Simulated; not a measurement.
# NbSi2, first-principles data

NbSi2:
```
CELL_PARAMETERS angstrom
      4.74338     0.00000     0.00000
     -2.37169     4.10789     0.00000
      0.00000     0.00000     6.53771
ATOMIC_POSITIONS crystal
  Nb 0.50000 0.00000 0.50000
  Nb 0.50000 0.50000 0.83333
  Nb 0.00000 0.50000 0.16667
  Si 0.15968 0.31937 0.50000
  Si 0.84032 0.15968 0.83333
  Si 0.68063 0.84032 0.16667
  Si 0.84032 0.68063 0.50000
  Si 0.15968 0.84032 0.83333
  Si 0.31937 0.15968 0.16667
```

Space group P6_222 (No. 180); conventional cell a = b = 4.743 Å, c = 6.538 Å, α = β = 90.00°, γ = 120.00°.

Method: the unnamed program at the LDA level (PAW). Structure relaxed to zero pressure with the same functional. Other levels are named where they apply.

**Cell and energy**

```json
{
  "volume_per_atom": "14.15 Å³",
  "density": "5.83 g/cm³",
  "Formation energy from the elements (no fitted shifts)": "-0.64 eV/atom"
}
```

**Electronic structure**

```json
{
  "electronic_character": "metallic (no gap)",
  "Density of states at the Fermi level": "0.39 states/eV per atom (mean over ±0.08 eV)"
}
```

**Mechanics**

```json
{
 "Bulk modulus (Birch–Murnaghan fit)": "1910 kbar",
 "Pressure derivative B′": "4.3",
 "Elastic constants (relaxed ions, GPa)": "C11 = 382, C12 = 76.7, C13 = 88.6, C33 = 472, C44 = 142",
 "mechanical_stability": "stable (all eigenvalues of C positive)",
 "hill_bulk_and_shear_moduli": "193 and 152 GPa",
 "Young's modulus": "361 GPa",
 "Poisson's ratio": "0.19",
 "debye_temperature_from_the_elastic_constants": "693 K"
}
```

**Phonons**

```json
{
 "highest_zone_centre_frequency": "401 cm⁻¹",
 "zone_centre_stability": "no imaginary mode at Γ"
}
```

Measured values beside these (the calculation is for a static lattice, so differences also hold thermal and zero-point effects unless the basis says static lattice):

| quantity | measured | LDA | basis and source |
|---|---|---|---|
| C44 (GPa) | 145 | 142 | room temperature; as given in Elastic properties of C40 NbSi2, Phil. Mag. B, doi 10.1080/13642819508239040 |
| ΔH_f (eV/atom) | -0.56 | -0.64 | room temperature; 298 K; as given in Amanda Wang, Ryan Kingsbury, Matthew McDermott et al., Scientific Reports (2021), doi:10.1038/s41598-021-94550-5 |

Symmetry was held in the LDA relaxation. The run is not spin-polarised. As this level gives no gap, shear constants depend on the k-mesh and smearing (Fermi–Dirac, 0.1 eV here). As this level gives no gap, phonon frequencies hold no LO–TO term and depend on the k-mesh and smearing (Fermi–Dirac, 0.1 eV here). The references are the lowest solids computed at this level, not always the standard phases. Spin–orbit coupling is left out wherever it is not named.

Potentials: the later of the program's two PAW sets.
